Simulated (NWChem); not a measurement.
# PBE0/def2-SVP run of SO2F2 (sulfuryl fluoride)

Aim: NMR shieldings of SO2F2 (sulfuryl fluoride). 

The calculation is run with NWChem 7.3.0.

3 further runs of the same task are left out: 3 set aside as unsound or not needed.

### Step 1. The molecule

SO2F2: 5 atoms, total charge 0, spin state singlet. As SMILES, `O=S(=O)(F)F`. The shape is that of a PBE0-D4/def2-TZVP optimisation.

Bond lengths: O1–S2 1.404 Å, S2–O3 1.404 Å, S2–F4 1.539 Å, S2–F5 1.539 Å. Angles: O1–S2–O3 124.9°, O1–S2–F4 108.1°, O1–S2–F5 108.1°, O3–S2–F4 108.1°, O3–S2–F5 108.1°, F4–S2–F5 95.6°.

### Step 2. NMR shieldings at PBE0/def2-SVP

File f2o2s.nw:

```
start f2o2s
title "F2O2S"
memory total 2200 mb
geometry units angstrom noautosym nocenter noautoz
  O    -0.388200   -0.151100    1.421700
  S     0.070900   -0.096900    0.095900
  O     1.129600   -0.862200   -0.418700
  F    -1.140900   -0.267600   -0.837400
  F     0.328600    1.377800   -0.261400
end
basis spherical bse
  * library def2-SVP
end
dft
  xc pbe0
  mult 1
  grid lebedev 35 6
  convergence energy 1e-08
  maxiter 100
  mulliken
  noprint "final vectors analysis"
end
property
  shielding
end
task dft property
```

Started as:

```sh
nwchem f2o2s.nw > f2o2s.out
```

Q: Predict the results. Wanted: total energy; dipole moment; isotropic shielding of O1; isotropic shielding of S2; isotropic shielding of F4.

Computed results:

At PBE0/def2-SVP:

| quantity | value |
| --- | --- |
| total energy | -747.36200 Eh |
| dipole moment | 1.04 D |
| isotropic shielding of O1 | 135.9 ppm |
| isotropic shielding of S2 | 282.1 ppm |
| isotropic shielding of F4 | 166.7 ppm |

**Reading.** The measured dipole moment is 1.12 D (NIST CCCBDB); the computed value is 0.08 D (7 %) too low.

**Sources of the measured values.**

From NIST CCCBDB, for the gas: dipole moment 1.12 D.

The NWChem run behind this (5 atoms in its input) needed 10 s of wall time on one thread of Intel Xeon 6975P-C (Granite Rapids). The host was shared, so the time is rough.
